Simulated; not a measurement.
Space group Fm-3m (No. 225); a = 5.602 Å, b = 5.602 Å, c = 5.602 Å, α = 90.00°, β = 90.00°, γ = 90.00°

```tsv
atom	site	symmetry	x	y	z
Na	4a	m-3m	0.0000	0.0000	0.0000
Cl	4b	m-3m	0.5000	0.5000	0.5000
```
(The calculation used a cell of 2 atoms; values per cell refer to that cell.)

### Question
Estimate the lattice thermal conductivity at 300 K from a three-phonon Boltzmann calculation with natural isotopes, PBEsol density-functional theory (plane waves, PAW) (third-order constants from a 54-atom supercell out to 5.9 Å, harmonic mesh 6×6×6, k mesh 6×6×6, scattering mesh 15×15×15).

### Answer
κ = 8.6 W/(m K). Four-phonon, boundary and defect scattering are left out; adding them would lower the computed value.

Computed at 300 K against measurement: lattice thermal conductivity 8.6 computed, 7.1 measured W/(m K) (+21 %; Cormac Toher, Corey Oses, Jose J. Plata et al., Physical Review Materials (2017), arXiv:1611.05714).

The program is a first-principles code.
